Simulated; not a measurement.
# SiH4+ (doublet): one geometry, many settings at distance Si1–H3 = 3.378 Å

What do other methods and options give for SiH4+ (doublet) at this geometry, and how long do they take?

The runs use an electronic-structure code, Gaussian basis; the settings change from run to run.

19 further runs of the same task are left out: 14 that didn't finish, 5 set aside as unsound or not needed.

## 1. What is computed

The geometry derives from a PBE0/def2-TZVP stationary point (not a proven minimum). One bond is set to the value named and the two fragments are kept rigid.

5 atoms, charge 1, spin multiplicity 2.

Atoms are counted from 1 here; the program's logs count them from 0.

Bond lengths: Si1–H2 1.538 Å, Si1–H4 1.538 Å, Si1–H5 1.538 Å. Angles: H2–Si1–H4 90.0°, H2–Si1–H5 180.0°, H4–Si1–H5 90.0°.

## 2. NEVPT2(3,6)/6-31G

File in.yaml:

```yaml
crystal:
  periodic: [false, false, false]
  atoms:
    - {symbol: Si, position_ang: [0.000633, 0.040705, -0.040964]}
    - {symbol: H, position_ang: [-0.010533, 1.131563, 1.042815]}
    - {symbol: H, position_ang: [-0.036367, -2.340162, 2.355072]}
    - {symbol: H, position_ang: [0.017476, 1.124535, -1.131700]}
    - {symbol: H, position_ang: [0.011799, -1.050153, -1.124744]}
basis:
  gaussian: {orbitals: 6-31G}
total_charge: 1
magnetization: {spin_polarized: false, initial_magnetization: 1}
hamiltonian: {pseudopotentials: {relativity: scalar}}
correlation: {method: sc_nevpt2, electrons: outside_noble_gas, active_space: {window: {electrons: 3, orbitals: 6}}}
```

Command:

```console
> dft run in.yaml --threads 1 --pin off --events-out ev --progress --plain --max-ram 2393MiB
```

Output:

```text
Functional definition: HF
  name "HF"
  cite "Fock, Z. Phys. 61, 126 (1930) doi:10.1007/BF01340294"
  parent pbe
  exchange = exact_x
  correlation = 0
271 factors; integrals over basis functions are off by at most 2.3e-4 eV
mean field evaluation 1: about -7924.8153 eV, gradient 8.5e0 eV
mean field evaluation 2: about -7924.8157 eV, gradient 8.5e0 eV
mean field evaluation 4: about -7925.8187 eV, gradient 7.9e-1 eV
mean field evaluation 8: about -7925.8332 eV, gradient 3.3e-4 eV
mean field -7925.83320121 eV, -291.2689978218 hartree, gradient 2.9e-6 eV, S^2 0.750000; 0 other end points of the search recorded, 0 dependent functions left out
reference -7925.83320121 eV, -291.2689978218 hartree; 9, 8 occupied and 12, 13 virtual orbitals, 271 factors
state -7926.47275953 eV, -291.2925011566 hartree
state -7926.47275953 eV, -291.2925011566 hartree; corrected -7927.38470538 eV, -291.3260145485 hartree
state -7926.36635051 eV, -291.2885906971 hartree
state -7926.36635051 eV, -291.2885906971 hartree; corrected -7927.28364758 eV, -291.3223007428 hartree
state -7926.47275953 eV, -291.2925011566 hartree; corrected -7927.38470538 eV, -291.3260145485 hartree
2 active orbitals were swapped for others, from the solution at -7926.36634217 eV, -291.2885903905 hartree to that at -7926.47275504 eV, -291.2925009914 hartree; typed "places" are swapped only where nearly empty or full, and so, without "given_window_search", are "orbital_numbers", "shells" and a window whose orbitals a file names under [Active]
Total energy: -7927.38470538 eV, -291.3260145485 hartree
Relativity: scalar
```

Wall time 0.81 s (1 thread of Intel Xeon 6975P-C, shared host).

From the report: 55 determinants; active occupations 1.95, 1.00, 0.04, 0.00, 0.00, 0.00.

## 3. BCCD(T) on ROHF/6-31G

in.yaml, as its differences from that of step 2:

```diff
@@ -9,3 +9,3 @@
 basis:
-  gaussian: {orbitals: 6-31G}
+  gaussian: {orbitals: 6-31G, fitting: {mean_field: def2-universal-jkfit}, point_charges: [{charge: 0.50, position_ang: [4.235, 0.640, -0.135]}]}
 total_charge: 1
@@ -13,2 +13,4 @@
 hamiltonian: {pseudopotentials: {relativity: scalar}}
-correlation: {method: sc_nevpt2, electrons: outside_noble_gas, active_space: {window: {electrons: 3, orbitals: 6}}}
+correlation: {method: bccd_t, electrons: all}
+scf: {omitted_lower_state_checks: [cluster_reference]}
+output: {forces: true}
```

The command is unchanged.

Output (excerpt; [...] marks lines left out):

```text
Functional definition: HF
  name "HF"
  cite "Fock, Z. Phys. 61, 126 (1930) doi:10.1007/BF01340294"
  parent pbe
[...]
200 factors; integrals over basis functions are off by at most 1.8e-1 eV
[...]
mean field -7924.12976726 eV, -291.2063977787 hartree, gradient 1.5e-6 eV, S^2 0.750000; 1 other end points of the search recorded, 0 dependent functions left out
reference -7924.12976726 eV, -291.2063977787 hartree; 9, 8 occupied and 12, 13 virtual orbitals, 200 factors
second order -1.50389902 eV of doubles, -0.00010993 eV of singles
cycle   1  -1.90954403 eV  change   -4.1e-1 eV  update   5.9e-2
[...]
cycle  12  -2.14853126 eV  change   -2.1e-6 eV  update   2.6e-6
perturbative correction -0.02310224 eV, -0.0008489918 hartree
[...]
Total energy: -7926.30140076 eV, -291.2862038380 hartree
Relativity: scalar
Atom 0 at     0.000633     0.040705    -0.040964 Å, force    -0.457825     2.031138    -2.093901 eV/Å
Atom 1 at    -0.010533     1.131563     1.042815 Å, force     0.010775    -1.277599     0.787134 eV/Å
Atom 2 at    -0.036367    -2.340162     2.355072 Å, force    -0.000856    -0.006687     0.006668 eV/Å
Atom 3 at     0.017476     1.124535    -1.131700 Å, force     0.041877    -0.036315     0.039524 eV/Å
Atom 4 at     0.011799    -1.050153    -1.124744 Å, force     0.001718    -0.780066     1.279905 eV/Å
Dipole moment:    -0.035433    -0.036517     0.028198 e Å
Checks for a lower state left out: cluster_reference
```

Run time: 0.69 s. Hardware: 1 thread of Intel Xeon 6975P-C, shared host.

From the report: correlation -2.1716 eV; largest double amplitude 0.10.

## 4. CISD/def2-SVPD

File in.yaml:

```yaml
crystal:
  periodic: [false, false, false]
  atoms:
    - {symbol: Si, position_ang: [0.000633, 0.040705, -0.040964]}
    - {symbol: H, position_ang: [-0.010533, 1.131563, 1.042815]}
    - {symbol: H, position_ang: [-0.036367, -2.340162, 2.355072]}
    - {symbol: H, position_ang: [0.017476, 1.124535, -1.131700]}
    - {symbol: H, position_ang: [0.011799, -1.050153, -1.124744]}
basis:
  gaussian: {orbitals: def2-SVPD}
total_charge: 1
magnetization: {spin_polarized: false, initial_magnetization: 1}
correlation: {active_space: {ras: {orbitals: [3, 1, 47], electrons: 7, max_holes: 2, max_particles: 2}, fixed_orbitals: true}}
output: {forces: true}
```

Launched as before.

Output (excerpt; [...] marks lines left out):

```text
Functional definition: HF
  name "HF"
  cite "Fock, Z. Phys. 61, 126 (1930) doi:10.1007/BF01340294"
  parent pbe
[...]
549 factors; integrals over basis functions are off by at most 1.1e-3 eV
[...]
mean field -7910.10574327 eV, -290.6910244030 hartree, gradient 1.1e-6 eV, S^2 0.750000; 0 other end points of the search recorded, 0 dependent functions left out
reference -7910.10574327 eV, -290.6910244030 hartree; 9, 8 occupied and 47, 48 virtual orbitals, 549 factors
state -7913.26758958 eV, -290.8072201117 hartree
[...]
Total energy: -7913.26758958 eV, -290.8072201117 hartree
Atom 0 at     0.000633     0.040705    -0.040964 Å, force     0.042242     2.718175    -2.735493 eV/Å
Atom 1 at    -0.010533     1.131563     1.042815 Å, force    -0.010937    -1.699681     0.509753 eV/Å
Atom 2 at    -0.036367    -2.340162     2.355072 Å, force     0.000305     0.019629    -0.019754 eV/Å
Atom 3 at     0.017476     1.124535    -1.131700 Å, force    -0.008381    -0.539269     0.542705 eV/Å
Atom 4 at     0.011799    -1.050153    -1.124744 Å, force    -0.023229    -0.498853     1.702789 eV/Å
Dipole moment:    -0.001317    -0.084731     0.085271 e Å
```

It took 3.3 s on 1 thread of Intel Xeon 6975P-C, shared host; peak memory 0.32 GiB.

From the report: 15,631 determinants.

## 5. CISD/cc-pVTZ

in.yaml, as its differences from that of step 4:

```diff
@@ -9,6 +9,6 @@
 basis:
-  gaussian: {orbitals: def2-SVPD}
+  gaussian: {orbitals: cc-pVTZ}
 total_charge: 1
 magnetization: {spin_polarized: false, initial_magnetization: 1}
-correlation: {active_space: {ras: {orbitals: [3, 1, 47], electrons: 7, max_holes: 2, max_particles: 2}, fixed_orbitals: true}}
-output: {forces: true}
+correlation: {active_space: {ras: {orbitals: [3, 1, 81], electrons: 7, max_holes: 2, max_particles: 2}, fixed_orbitals: true}}
+scf: {lower_state_search: light}
```

Launched as before.

Output:

```text
Functional definition: HF
  name "HF"
  cite "Fock, Z. Phys. 61, 126 (1930) doi:10.1007/BF01340294"
  parent pbe
  exchange = exact_x
  correlation = 0
494 factors; integrals over basis functions are off by at most 1.5e-3 eV
mean field evaluation 1: about -7911.4672 eV, gradient 1.1e1 eV
mean field evaluation 2: about -7911.4678 eV, gradient 1.1e1 eV
mean field evaluation 4: about -7912.9103 eV, gradient 6.5e-1 eV
mean field evaluation 8: about -7912.9138 eV, gradient 9.0e-2 eV
mean field -7912.91391746 eV, -290.7942229011 hartree, gradient 7.3e-6 eV, S^2 0.750000; 0 other end points of the search recorded, 0 dependent functions left out
reference -7912.91391746 eV, -290.7942229011 hartree; 9, 8 occupied and 81, 82 virtual orbitals, 494 factors
state -7916.49110318 eV, -290.9256820516 hartree
Total energy: -7916.49110318 eV, -290.9256820516 hartree
```

Wall time 4.1 s (1 thread of Intel Xeon 6975P-C, shared host); peak memory 0.3 GiB.

From the report: 44,770 determinants.

## 6. All runs side by side

```csv
level,correlated,functions,energy (eV),time
"NEVPT2(3,6)/6-31G (relativity set)",outside noble gas,21,-7927.3847,0.81 s
"BCCD(T) on ROHF/6-31G (beside a point charge, relativity set)",all,21,-7926.3014,0.69 s
CISD/def2-SVPD,outside noble gas,56,-7913.2676,3.3 s
CISD/cc-pVTZ,valence,90,-7916.4911,4.1 s
```

## 7. Outcome

| quantity | value |
| --- | --- |
| runs | 4 |
| quickest | BCCD(T) on ROHF/6-31G (beside a point charge, relativity set), 0.69 s |
| slowest | CISD/cc-pVTZ, 4.1 s |

In words: Total energies in different bases, with other cores or another treatment of relativity can't be set against each other. CISD/cc-pVTZ took 6 times as long as BCCD(T) on ROHF/6-31G (beside a point charge, relativity set); the jobs differ in more than the method.
